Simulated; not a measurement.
**FeNi: competing structures**

Computed with DFT PBE, scalar-relativistic, plane waves, PAW. Settings: cutoff 420 eV, Γ-centred meshes no coarser than 0.19 Å⁻¹ for metals and 0.3 Å⁻¹ for insulators (2π included), Gaussian smearing.

These are static lattice energies at zero pressure. Larger cells and other orderings weren't all tried, so the list isn't exhaustive. The k mesh leaves about 4 meV/atom of noise in metals. Magnetic atoms first started from parallel or listed moments, and other orders weren't tried. The functional can misorder magnetic and non-magnetic phases.

| # | started from | space group | atoms | V (Å³/atom) | ΔE (meV/atom) | gap on mesh (eV) | net m per atom / largest site m (μB) |
| --- | --- | --- | --- | --- | --- | --- | --- |
| 1 | database cell | P4/mmm (No. 123) | 2 | 11.3 | 0 | 0.00 | 1.63 / 2.66 |
| 2 | database cell | R-3m (No. 166) | 2 | 11.3 | 72 | 0.00 | 1.60 / 2.55 |
| 3 | tungsten carbide type, changed | P-6m2 (No. 187) | 2 | 11.3 | 76 | 0.00 | 1.59 / 2.52 |
| 4 | NaTl (B32) type | Fd-3m (No. 227) | 4 | 11.4 | 90 | 0.00 | 1.63 / 2.65 |
| 5 | caesium chloride type | Pm-3m (No. 221) | 2 | 11.6 | 150 | 0.00 | 1.75 / 2.80 |

The lowest structure: Space group P4/mmm (No. 123), tetragonal, a = 2.514 Å, c = 3.580 Å. Fe is coordinated by 4 Fe at 2.51 Å and 8 Ni at 2.52 Å; around Ni lie 4 Ni at 2.51 Å and 8 Fe at 2.52 Å. Its energy against the elements is -0.07 eV/atom. Energies over the elements count from the lowest elemental structures computed at the same level, with no empirical corrections.

```cif
data_structure
_symmetry_space_group_name_H-M 'P4/mmm'
_symmetry_Int_Tables_number 123
_cell_length_a 2.5142
_cell_length_b 2.5142
_cell_length_c 3.5796
_cell_angle_alpha 90.000
_cell_angle_beta 90.000
_cell_angle_gamma 90.000
_cell_volume 22.63
loop_
_atom_site_label
_atom_site_type_symbol
_atom_site_symmetry_multiplicity
_atom_site_Wyckoff_symbol
_atom_site_fract_x
_atom_site_fract_y
_atom_site_fract_z
_atom_site_occupancy
Fe1 Fe 1 a 0.00000 0.00000 0.00000 1
Ni1 Ni 1 d 0.50000 0.50000 0.50000 1
```

The second: Space group R-3m (No. 166), trigonal, a = 2.515 Å, c = 12.403 Å. Around Fe lie 6 Fe at 2.51 Å and 6 Ni at 2.53 Å; Ni is coordinated by 6 Ni at 2.51 Å and 6 Fe at 2.53 Å.

Timing: 14 of the runs behind this took 12 s to 13 min of wall time each (median 2.3 min), on 1 to 2 threads of various Arm Neoverse and Intel Xeon processors (where recorded). Launch command of the longest: `dft run input.yaml --threads 1 --pin off --max-ram 2560MiB --backend cpu --events-out ev --progress --plain --runs-dir out`. Some hosts were shared with other jobs. The program was a development build.
